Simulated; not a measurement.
# BSiH3 (triplet): one geometry, many settings

What do other methods and options give for BSiH3 (triplet) at this geometry, and how long do they take?

Method: the settings change from run to run; program: unnamed code, Gaussian basis.

23 further runs of the same task are left out: 3 for a known fault of the program, 7 that didn't finish, 13 set aside as unsound or not needed.

### Step 1. The geometry

The geometry is a PBE0/def2-TZVP stationary point (not a proven minimum).

5 atoms, charge 0, spin multiplicity 3.

Atoms are counted from 1 here; the program's logs count them from 0.

Bond lengths: Si1–B2 1.937 Å, Si1–H3 1.498 Å, B2–H4 1.198 Å, B2–H5 1.192 Å. Angles: B2–Si1–H3 122.8°, Si1–B2–H4 117.0°, Si1–B2–H5 121.4°, H4–B2–H5 121.6°.

### Step 2. MRCISD+Q(4,5)/STO-3G

The input, in.yaml:

```yaml
crystal:
  periodic: [false, false, false]
  atoms:
    - {symbol: Si, position_ang: [0.000000, -0.085926, 0.595821]}
    - {symbol: B, position_ang: [0.000000, 0.089951, -1.333031]}
    - {symbol: H, position_ang: [0.000000, 1.095005, 1.517690]}
    - {symbol: H, position_ang: [0.000000, 1.201588, -1.778382]}
    - {symbol: H, position_ang: [0.000000, -0.867120, -2.043536]}
basis:
  gaussian: {orbitals: STO-3G}
magnetization: {spin_polarized: false, initial_magnetization: 2}
correlation: {method: fic_mrcisd_q, electrons: all, active_space: {window: {electrons: 4, orbitals: 5}}}
```

Started as:

```console
$ dft run in.yaml --threads 1 --pin off --events-out ev --progress --plain --max-ram 2393MiB
```

Standard output, shortened:

```text
Functional definition: HF
  name "HF"
  cite "Fock, Z. Phys. 61, 126 (1930) doi:10.1007/BF01340294"
  parent pbe
[...]
196 factors; integrals over basis functions are off by at most 7.3e-5 eV
[...]
mean field -8478.95218401 eV, -311.5957455220 hartree, gradient 1.0e-6 eV, S^2 2.000000; 0 other end points of the search recorded, 0 dependent functions left out
reference -8478.95218401 eV, -311.5957455220 hartree; 12, 10 occupied and 5, 7 virtual orbitals, 196 factors
state -8479.59725677 eV, -311.6194515088 hartree
contracted CI cycle   1: correlation 0.00000000 eV, 0.0000000000 hartree, residual 9.54e0 eV
contracted CI cycle   2: correlation -1.70413826 eV, -0.0626259258 hartree, residual 2.43e0 eV
contracted CI cycle   3: correlation -1.77738623 eV, -0.0653177392 hartree, residual 5.58e-1 eV
contracted CI cycle   4: correlation -1.78113208 eV, -0.0654553968 hartree, residual 1.36e-1 eV
contracted CI cycle   5: correlation -1.78143308 eV, -0.0654664581 hartree, residual 3.30e-2 eV
contracted CI cycle   6: correlation -1.78145136 eV, -0.0654671299 hartree, residual 1.11e-2 eV
contracted CI cycle   7: correlation -1.78145331 eV, -0.0654672015 hartree, residual 3.31e-3 eV
contracted CI cycle   8: correlation -1.78145349 eV, -0.0654672083 hartree, residual 9.84e-4 eV
state -8479.59725677 eV, -311.6194515088 hartree; corrected -8481.45966022 eV, -311.6878935731 hartree
state -8479.46774306 eV, -311.6146919678 hartree
[...]
contracted CI cycle   6: correlation -1.90376483 eV, -0.0699620671 hartree, residual 1.43e-2 eV
contracted CI cycle   7: correlation -1.90376834 eV, -0.0699621962 hartree, residual 4.17e-3 eV
contracted CI cycle   8: correlation -1.90376864 eV, -0.0699622071 hartree, residual 1.27e-3 eV
state -8479.39390498 eV, -311.6119784682 hartree; corrected -8481.40141652 eV, -311.6857531567 hartree
state -8479.46774306 eV, -311.6146919678 hartree; corrected -8481.46143928 eV, -311.6879589526 hartree
state -8479.41409447 eV, -311.6127204185 hartree
contracted CI cycle   1: correlation 0.00000000 eV, 0.0000000000 hartree, residual 9.52e0 eV
contracted CI cycle   2: correlation -1.81172544 eV, -0.0665796819 hartree, residual 2.25e0 eV
contracted CI cycle   3: correlation -1.88985794 eV, -0.0694509981 hartree, residual 5.41e-1 eV
contracted CI cycle   4: correlation -1.89366269 eV, -0.0695908202 hartree, residual 1.33e-1 eV
contracted CI cycle   5: correlation -1.89399865 eV, -0.0696031667 hartree, residual 3.77e-2 eV
contracted CI cycle   6: correlation -1.89402671 eV, -0.0696041977 hartree, residual 1.38e-2 eV
contracted CI cycle   7: correlation -1.89403007 eV, -0.0696043212 hartree, residual 4.13e-3 eV
contracted CI cycle   8: correlation -1.89403038 eV, -0.0696043327 hartree, residual 1.34e-3 eV
state -8479.41409447 eV, -311.6127204185 hartree; corrected -8481.40902276 eV, -311.6860326811 hartree
state -8479.46774306 eV, -311.6146919678 hartree; corrected -8481.46143928 eV, -311.6879589526 hartree
WARN: the results are in doubt because another end's mean lies 0.130 eV lower, and its corrected mean 0.002 eV higher
Total energy: -8481.46143928 eV, -311.6879589526 hartree
In doubt: another end's mean lies 0.130 eV lower, and its corrected mean 0.002 eV higher
```

Run time: 1.2 s. Hardware: 1 thread of Arm Neoverse V2, shared host.

From the report: 48 determinants; active occupations 1.97, 1.00, 1.00, 0.03, 0.00. Mind the lines of doubt at the end of the log.

### Step 3. CCSD/STO-3G

in.yaml: that of step 2 with these lines changed.

```diff
@@ -10,3 +10,5 @@
   gaussian: {orbitals: STO-3G}
-magnetization: {spin_polarized: false, initial_magnetization: 2}
-correlation: {method: fic_mrcisd_q, electrons: all, active_space: {window: {electrons: 4, orbitals: 5}}}
+magnetization: {spin_polarized: true, initial_magnetization: 2}
+hamiltonian: {xc: {name: PBE0}}
+correlation: {method: ccsd, electrons: valence, diis_vectors: 4}
+scf: {lower_state_search: off}
```

Same command.

Standard output, shortened:

```text
Functional definition: PBE0
  name "PBE0"
  cite "Adamo & Barone, J. Chem. Phys. 110, 6158 (1999) doi:10.1063/1.478522"
  cite "Perdew, Burke & Ernzerhof, Phys. Rev. Lett. 77, 3865 (1996) doi:10.1103/PhysRevLett.77.3865"
  parent pbe
[...]
196 factors; integrals over basis functions are off by at most 7.3e-5 eV
[...]
mean field -8494.58515498 eV, -312.1702466089 hartree, gradient 2.6e-6 eV, S^2 2.001006; 0 other end points of the search recorded, 0 dependent functions left out
6 core orbitals not correlated: weight in the atoms' cores, before any rotation towards them, 0.999 or more for the frozen orbitals, at most 0.000 for the correlated occupied ones
reference -8478.67150444 eV, -311.5854307384 hartree; 6, 4 occupied and 5, 7 virtual orbitals, 196 factors
second order -1.80333017 eV of doubles, -0.09995424 eV of singles
cycle   1  -2.34843516 eV  change   -4.5e-1 eV  update   5.7e-2
[...]
cycle   9  -2.59242920 eV  change    4.7e-6 eV  update   1.2e-5
Total energy: -8481.26393365 eV, -311.6807007543 hartree
Checks for a lower state left out: stability, starts, cluster_reference, orbital_swaps, neighbouring_geometries, increment
```

Wall time 0.42 s (1 thread of Arm Neoverse V2, shared host).

From the report: ⟨S²⟩ of the determinant 2.001 (pure triplet: 2.00); correlation -2.5924 eV; T1 0.020; largest double amplitude 0.07. The orbitals are Kohn-Sham ones, so correlation energy and T1 don't compare with those on Hartree-Fock orbitals.

### Step 4. CASSCF(6,4)/def2-SVP

in.yaml: that of step 3 with these lines changed.

```diff
@@ -9,6 +9,4 @@
 basis:
-  gaussian: {orbitals: STO-3G}
-magnetization: {spin_polarized: true, initial_magnetization: 2}
-hamiltonian: {xc: {name: PBE0}}
-correlation: {method: ccsd, electrons: valence, diis_vectors: 4}
-scf: {lower_state_search: off}
+  gaussian: {orbitals: def2-SVP}
+magnetization: {spin_polarized: false, initial_magnetization: 2}
+correlation: {active_space: {window: {electrons: 6, orbitals: 4}, states: [{multiplicity: 3, weights: [1, 0.5, 0.5, 0.5]}], root: 1}}
```

Launched as before.

Standard output:

```text
Functional definition: HF
  name "HF"
  cite "Fock, Z. Phys. 61, 126 (1930) doi:10.1007/BF01340294"
  parent pbe
  exchange = exact_x
  correlation = 0
812 factors; integrals over basis functions are off by at most 1.7e-7 eV
mean field evaluation 1: about -8574.3752 eV, gradient 1.3e1 eV
mean field evaluation 2: about -8574.3888 eV, gradient 1.3e1 eV
mean field evaluation 4: about -8575.6970 eV, gradient 1.9e0 eV
mean field evaluation 8: about -8575.7889 eV, gradient 4.3e-1 eV
mean field -8575.79438431 eV, -315.1546307410 hartree, gradient 3.2e-6 eV, S^2 2.000000; 0 other end points of the search recorded, 0 dependent functions left out
reference -8575.79438431 eV, -315.1546307410 hartree; 12, 10 occupied and 35, 37 virtual orbitals, 812 factors
state -8575.48592704 eV, -315.1432951456 hartree
state -8571.26909175 eV, -314.9883293069 hartree
state -8570.67563687 eV, -314.9665202423 hartree
state -8569.27805732 eV, -314.9151601413 hartree
Total energy: -8571.26909175 eV, -314.9883293069 hartree
```

It took 0.54 s on 1 thread of Arm Neoverse V2, shared host.

From the report: 16 determinants; active occupations (of the averaged states) 1.80, 1.60, 1.40, 1.20.

### Step 5. NEVPT4(SD)(4,6)/STO-3G

in.yaml: that of step 4 with these lines changed.

```diff
@@ -9,4 +9,4 @@
 basis:
-  gaussian: {orbitals: def2-SVP}
+  gaussian: {orbitals: STO-3G}
 magnetization: {spin_polarized: false, initial_magnetization: 2}
-correlation: {active_space: {window: {electrons: 6, orbitals: 4}, states: [{multiplicity: 3, weights: [1, 0.5, 0.5, 0.5]}], root: 1}}
+correlation: {method: fic_nevpt4_sd, electrons: all, active_space: {window: {electrons: 4, orbitals: 6}, states: [{multiplicity: 3, weights: [0.5, 1, 1]}]}}
```

Launched as before.

Standard output, shortened:

```text
Functional definition: HF
  name "HF"
  cite "Fock, Z. Phys. 61, 126 (1930) doi:10.1007/BF01340294"
  parent pbe
[...]
279 factors; integrals over basis functions are off by at most 2.9e-8 eV
[...]
mean field -8478.95227946 eV, -311.5957490298 hartree, gradient 1.0e-6 eV, S^2 2.000000; 0 other end points of the search recorded, 0 dependent functions left out
reference -8478.95227946 eV, -311.5957490298 hartree; 12, 10 occupied and 5, 7 virtual orbitals, 279 factors
state -8479.57358115 eV, -311.6185814458 hartree
state -8475.22345375 eV, -311.4587172125 hartree
state -8475.02619769 eV, -311.4514681860 hartree
state -8479.57358115 eV, -311.6185814458 hartree; corrected -8481.34908514 eV, -311.6838300141 hartree
state -8475.22345375 eV, -311.4587172125 hartree; corrected -8477.09186710 eV, -311.5273801365 hartree
state -8475.02619769 eV, -311.4514681860 hartree; corrected -8476.95518993 eV, -311.5223573432 hartree
Total energy: -8477.88863984 eV, -311.5566609947 hartree
```

Run time: 0.66 s. Hardware: 1 thread of Arm Neoverse V2, shared host.

From the report: 112 determinants; active occupations (of the averaged states) 1.70, 0.86, 0.84, 0.58, 0.02, 0.00.

### Step 6. CASSCF(4,6)/cc-pVDZ

in.yaml: that of step 5 with these lines changed.

```diff
@@ -9,4 +9,4 @@
 basis:
-  gaussian: {orbitals: STO-3G}
+  gaussian: {orbitals: cc-pVDZ}
 magnetization: {spin_polarized: false, initial_magnetization: 2}
-correlation: {method: fic_nevpt4_sd, electrons: all, active_space: {window: {electrons: 4, orbitals: 6}, states: [{multiplicity: 3, weights: [0.5, 1, 1]}]}}
+correlation: {active_space: {window: {electrons: 4, orbitals: 6}}}
```

Launched as before.

Standard output:

```text
Functional definition: HF
  name "HF"
  cite "Fock, Z. Phys. 61, 126 (1930) doi:10.1007/BF01340294"
  parent pbe
  exchange = exact_x
  correlation = 0
444 factors; integrals over basis functions are off by at most 1.4e-3 eV
mean field evaluation 1: about -8577.4753 eV, gradient 1.2e1 eV
mean field evaluation 2: about -8577.5129 eV, gradient 1.2e1 eV
mean field evaluation 4: about -8578.7914 eV, gradient 1.9e0 eV
mean field evaluation 8: about -8578.8792 eV, gradient 4.2e-1 eV
mean field evaluation 16: about -8578.8851 eV, gradient 2.6e-6 eV
mean field -8578.88511439 eV, -315.2682129767 hartree, gradient 2.6e-6 eV, S^2 2.000000; 0 other end points of the search recorded, 0 dependent functions left out
reference -8578.88511439 eV, -315.2682129767 hartree; 12, 10 occupied and 35, 37 virtual orbitals, 444 factors
state -8579.62745063 eV, -315.2954933304 hartree
the orbitals are reached from a further start. From the first start the search ends at -8579.57566054 eV, -315.2935900795 hartree
Total energy: -8579.62745063 eV, -315.2954933304 hartree
```

Run time: 1.7 s. Hardware: 1 thread of Arm Neoverse V2, shared host.

From the report: 225 determinants; active occupations 1.96, 1.00, 0.99, 0.02, 0.02, 0.01.

### Step 7. CCSD(T)/cc-pVDZ

in.yaml: that of step 6 with these lines changed.

```diff
@@ -10,3 +10,4 @@
   gaussian: {orbitals: cc-pVDZ}
-magnetization: {spin_polarized: false, initial_magnetization: 2}
-correlation: {active_space: {window: {electrons: 4, orbitals: 6}}}
+magnetization: {spin_polarized: true, initial_magnetization: 2}
+hamiltonian: {xc: {name: PBE0}}
+correlation: {method: ccsd_t, electrons: all}
```

The command is unchanged.

Standard output, shortened:

```text
Functional definition: PBE0
  name "PBE0"
  cite "Adamo & Barone, J. Chem. Phys. 110, 6158 (1999) doi:10.1063/1.478522"
  cite "Perdew, Burke & Ernzerhof, Phys. Rev. Lett. 77, 3865 (1996) doi:10.1103/PhysRevLett.77.3865"
  parent pbe
[...]
444 factors; integrals over basis functions are off by at most 1.4e-3 eV
[...]
mean field -8595.08014786 eV, -315.8633694793 hartree, gradient 7.1e-6 eV, S^2 2.003303; 0 other end points of the search recorded, 0 dependent functions left out
reference -8578.62407397 eV, -315.2586199181 hartree; 12, 10 occupied and 35, 37 virtual orbitals, 444 factors
second order -4.63802740 eV of doubles, -0.20675039 eV of singles
cycle   1  -5.42428938 eV  change   -5.8e-1 eV  update   5.7e-2
[...]
cycle  10  -5.64467410 eV  change    1.0e-6 eV  update   1.3e-5
perturbative correction -0.16530150 eV, -0.0060747179 hartree
Total energy: -8584.43404956 eV, -315.4721325831 hartree
```

Run time: 2.8 s. Hardware: 1 thread of Arm Neoverse V2, shared host.

From the report: ⟨S²⟩ of the determinant 2.003 (pure triplet: 2.00); correlation -5.8100 eV; T1 0.011; largest double amplitude 0.04. The orbitals are Kohn-Sham ones, so correlation energy and T1 don't compare with those on Hartree-Fock orbitals.

### Step 8. The runs in one table

Where basis and cores are those of an earlier UCCSDT(Q)/cc-pVDZ run (-8584.2551 eV), and the state is the same kind, the miss against it is given. † marks a result that the program doubts.

| level | correlated | functions | energy (eV) | from UCCSDT(Q) (meV) | time |
| --- | --- | --- | --- | --- | --- |
| MRCISD+Q(4,5)/STO-3G † | all | 17 | -8481.4614 |  | 1.2 s |
| CCSD/STO-3G (on PBE0 orbitals) | valence | 17 | -8481.2639 |  | 0.42 s |
| CASSCF(6,4)/def2-SVP (excited root 1 of an average) |  | 47 | -8571.2691 |  | 0.54 s |
| NEVPT4(SD)(4,6)/STO-3G (mean of several states) | all | 17 | -8477.8886 |  | 0.66 s |
| CASSCF(4,6)/cc-pVDZ |  | 47 | -8579.6275 | 4627.6 | 1.7 s |
| CCSD(T)/cc-pVDZ (on PBE0 orbitals) | all | 47 | -8584.4340 |  | 2.8 s |

### Step 9. Summary of results

| quantity | value |
| --- | --- |
| runs | 6 |
| quickest | CCSD/STO-3G (on PBE0 orbitals), 0.42 s |
| slowest | CCSD(T)/cc-pVDZ (on PBE0 orbitals), 2.8 s |

Total energies in different bases, with other cores or another treatment of relativity can't be set against each other. CCSD(T)/cc-pVDZ (on PBE0 orbitals) took 7 times as long as CCSD/STO-3G (on PBE0 orbitals); the jobs differ in more than the method. Hartree-Fock, CASSCF and CASCI lack dynamic correlation by design.
